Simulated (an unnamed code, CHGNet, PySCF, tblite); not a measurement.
# Ladder of methods for the lattice constant a of diamond-structure Si

Reference value: 5.421 Å (measured, static lattice: zero-point anharmonic expansion removed; as tabulated in Mejia-Rodriguez and Trickey (2018), arXiv:1807.09216).

```csv
level (code),value (Å)
GFN1-xTB (tblite),5.603
CHGNet 0.3.0,5.461
LDA (unnamed code),5.402
PBE (unnamed code),5.470
PBEsol (unnamed code),?
PBE-D4 (unnamed code),5.420
r²SCAN (unnamed code),?
r²SCAN0 (unnamed code),5.426
Hartree–Fock (unnamed code),?
MP2 (PySCF),5.389 ± 0.02
CCSD(T) (PySCF),5.419 ± 0.02
```

Question: Some entries are withheld; supply them.

Answer: 
- PBEsol (unnamed code), value (Å): 5.434
- r²SCAN (unnamed code), value (Å): 5.444
- Hartree–Fock (unnamed code), value (Å): 5.506

Errors against the reference: GFN1-xTB +3.36 %, CHGNet 0.3.0 +0.74 %, LDA -0.35 %, PBE +0.90 %, PBEsol +0.24 %, PBE-D4 -0.02 %, r²SCAN +0.42 %, r²SCAN0 +0.09 %, Hartree–Fock +1.57 %, MP2 -0.59 %, CCSD(T) -0.04 %.

Once the reference is moved by up to 0.11 % (a margin picked here for doubts on the reference and the settings) and values within 0.10 % count as equal, the nearest can be PBE-D4 (-0.02 %), CCSD(T) (-0.04 %) or r²SCAN0 (+0.09 %). Farthest off among them: GFN1-xTB (+3.36 %). Within 2 %: CHGNet 0.3.0, LDA, PBE, PBEsol, PBE-D4, r²SCAN, r²SCAN0, Hartree–Fock, MP2, CCSD(T).

A ± on a computed value is a rough bar: the spread of its extrapolation, a floor set from checks against published values, or a statistical error. GFN1-xTB: the method was fitted mainly to molecules. GFN1-xTB: the run uses a supercell at the zone centre in place of a k mesh. Cutoffs and k meshes differ between the levels. The unnamed code's density-functional and Hartree–Fock values are scalar-relativistic unless marked +SOC, with PAW data made under PBE.

Machine-learned potentials (CHGNet 0.3.0) are trained on DFT data: a solid inside that data is no test of them.

Differences are worked out from the printed values.
